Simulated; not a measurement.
**NaBH₂+ (quartet): wave-function methods side by side, def2-QZVPP**

How much of the correlation energy of NaBH₂+ (quartet) does each wave-function method recover here?

The runs use an electronic-structure code, Gaussian basis; def2-QZVPP, core rule «outside noble gas», up to 6 orbitals frozen.

To be run: UHF; ROHF; CCSD(T) on UHF.

2 further runs of the same task are left out: 2 set aside as unsound or not needed.

## (1) What is computed

The geometry is a PBE0/def2-TZVP stationary point (not a proven minimum) of the parent state, kept for this charge and spin.

4 atoms, charge 1, spin multiplicity 4.

Atoms are counted from 1 here; the program's logs count them from 0.

Bond lengths: B1–Na2 2.459 Å, B1–H3 1.203 Å, B1–H4 1.203 Å. Angles: Na2–B1–H3 86.9°, Na2–B1–H4 86.9°, H3–B1–H4 129.3°.

In the tables R marks a restricted open-shell determinant and U an unrestricted one; energies count from the table's Hartree-Fock row.

## (2) UHF

File in.yaml:

```yaml
crystal:
  periodic: [false, false, false]
  atoms:
    - {symbol: B, position_ang: [-0.121622, 0.000000, 1.577484]}
    - {symbol: Na, position_ang: [0.022796, 0.000000, -0.877130]}
    - {symbol: H, position_ang: [0.392274, -1.087525, 1.543168]}
    - {symbol: H, position_ang: [0.392275, 1.087524, 1.543168]}
basis:
  gaussian: {orbitals: "def2-QZVPP.json"}
total_charge: 1
magnetization: {spin_polarized: true, initial_magnetization: 3}
hamiltonian: {xc: hf}
output: {orbitals: {seedname: orbitals}}
```

Command:

```bash
$ dft run in.yaml --threads 1 --pin off --events-out ev --progress --plain --max-ram 2393MiB
```

The program printed:

```text
Functional definition: HF
  name "HF"
  cite "Fock, Z. Phys. 61, 126 (1930) doi:10.1007/BF01340294"
  parent pbe
  exchange = exact_x
  correlation = 0
783 factors; their error is unknown
mean field evaluation 1: about -5094.4317 eV, gradient 1.1e1 eV
mean field evaluation 2: about -5095.2978 eV, gradient 2.6e0 eV
mean field evaluation 4: about -5095.4112 eV, gradient 4.1e-1 eV
mean field evaluation 8: about -5095.5578 eV, gradient 4.2e-1 eV
mean field evaluation 16: about -5095.5579 eV, gradient 2.7e-5 eV
mean field evaluation 32: about -5093.7893 eV, gradient 7.8e0 eV
mean field -5095.55785795 eV, -187.2582973864 hartree, gradient 5.8e-6 eV, S^2 3.761212; 0 other end points of the search recorded, 0 dependent functions left out
reference -5095.55785795 eV, -187.2582973864 hartree; 10, 7 occupied and 165, 168 virtual orbitals, 783 factors
Total energy: -5095.55785795 eV, -187.2582973864 hartree
```

Wall time 3.2 s (1 thread of Arm Neoverse V2, shared host); peak memory 0.31 GiB.

From the report: ⟨S²⟩ of the determinant 3.761 (pure quartet: 3.75).

## (3) ROHF

Edit in.yaml of step 2 so:

```diff
@@ -10,3 +10,3 @@
 total_charge: 1
-magnetization: {spin_polarized: true, initial_magnetization: 3}
+magnetization: {spin_polarized: false, initial_magnetization: 3}
 hamiltonian: {xc: hf}
```

The command is unchanged.

The program printed:

```text
Functional definition: HF
  name "HF"
  cite "Fock, Z. Phys. 61, 126 (1930) doi:10.1007/BF01340294"
  parent pbe
  exchange = exact_x
  correlation = 0
783 factors; their error is unknown
mean field evaluation 1: about -5094.3211 eV, gradient 1.4e1 eV
mean field evaluation 2: about -5095.1988 eV, gradient 3.0e0 eV
mean field evaluation 4: about -5095.3079 eV, gradient 3.4e-1 eV
mean field evaluation 8: about -5095.4522 eV, gradient 5.9e-1 eV
mean field evaluation 16: about -5095.4523 eV, gradient 1.3e-5 eV
mean field evaluation 32: about -5094.3211 eV, gradient 1.4e1 eV
mean field evaluation 64: about -5092.5245 eV, gradient 7.2e0 eV
mean field -5095.47542503 eV, -187.2552680327 hartree, gradient 7.1e-6 eV, S^2 3.750000; 3 other end points of the search recorded, 0 dependent functions left out
reference -5095.47542503 eV, -187.2552680327 hartree; 10, 7 occupied and 165, 168 virtual orbitals, 783 factors
Total energy: -5095.47542503 eV, -187.2552680327 hartree
```

Run time: 6 s. Hardware: 1 thread of Arm Neoverse V2, shared host; peak memory 0.31 GiB.

## (4) CCSD(T) on UHF

Edit in.yaml of step 3 so:

```diff
@@ -10,4 +10,3 @@
 total_charge: 1
-magnetization: {spin_polarized: false, initial_magnetization: 3}
-hamiltonian: {xc: hf}
-output: {orbitals: {seedname: orbitals}}
+magnetization: {spin_polarized: true, initial_magnetization: 3}
+correlation: {method: ccsd_t, electrons: outside_noble_gas}
```

Command:

```bash
$ dft run in.yaml --threads 4 --pin off --events-out ev --progress --plain --max-ram 9574MiB
```

The program printed, cut to the lines that bear on the results:

```text
Functional definition: HF
  name "HF"
  cite "Fock, Z. Phys. 61, 126 (1930) doi:10.1007/BF01340294"
  parent pbe
[...]
1047 factors; integrals over basis functions are off by at most 7.0e-4 eV
[...]
mean field -5095.55810589 eV, -187.2583064981 hartree, gradient 5.6e-6 eV, S^2 3.761212; 3 other end points of the search recorded, 0 dependent functions left out
determinant -5095.55810589 eV, -187.2583064981 hartree, with singles and doubles -5098.33480619 eV, -187.3603483519 hartree
determinant -5092.27257446 eV, -187.1375654450 hartree, with singles and doubles -5095.36890771 eV, -187.2513535932 hartree
6 core orbitals not correlated: weight in the atoms' cores, before any rotation towards them, 1.000 or more for the frozen orbitals, at most 0.000 for the correlated occupied ones
reference -5095.55810589 eV, -187.2583064981 hartree; 4, 1 occupied and 165, 168 virtual orbitals, 1047 factors
second order -2.21347028 eV of doubles, -0.00000000 eV of singles
cycle   1  -2.67221608 eV  change   -2.4e-1 eV  update   2.1e-2
[...]
cycle   9  -2.69603660 eV  change    1.6e-6 eV  update   5.2e-6
perturbative correction -0.09809615 eV, -0.0036049669 hartree
Total energy: -5098.35223864 eV, -187.3609889827 hartree
```

Run time: 6.5 s. Hardware: 4 threads of Arm Neoverse V2, shared host; peak memory 2.2 GiB.

From the report: ⟨S²⟩ of the determinant 3.761 (pure quartet: 3.75); correlation -2.7941 eV; T1 0.020; largest double amplitude 0.06.

## (5) The ladder

No level here is safe as a reference; UCCSD(T) serves as a yardstick only. Rows without a time come out of other runs: HF, MP2 and CCSD of CCSD(T), CCSDT of CCSDT(Q).

Differences are taken before rounding.

```tsv
method	energy from the lowest RHF (meV)	from UCCSD(T) (meV)	time
RHF	0.0	+2876.8	
UHF	-82.7	+2794.1	
UMP2	-2296.2	+580.7	
UCCSD	-2778.7	+98.1	
UCCSD(T)	-2876.8	0	6.5 s
```

## (6) Results

| quantity | value |
| --- | --- |
| UCCSD(T) below the RHF energy | -2.8768 eV |
| UMP2 from UCCSD(T) | +580.7 meV |
